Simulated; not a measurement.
**Question.** KTaO₃ (cubic perovskite, Pm-3m) is relaxed with PBE in a plane-wave PAW code. What lattice parameters of the conventional cell result?

**Answer.** a = 4.024 Å.

**Question.** Is it a metal or does it have a gap at this level?

**Answer.** A gap of 2.16 eV, indirect.

Measured, for comparison: gap (eV) 3.64 [indirect; temperature not stated; as given in Burak Himmetoglu, Anderson Janotti, Journal of Physics Condensed Matter (2016), arXiv:1601.06205] against 2.16. The calculation is for a static lattice.

The PBE relaxation kept the symmetry of its start. At this level the phase is dynamically unstable (imaginary phonons). No spin polarisation was allowed. Spin–orbit coupling is left out wherever it is not named.

Potentials: the later of the program's two PAW sets.
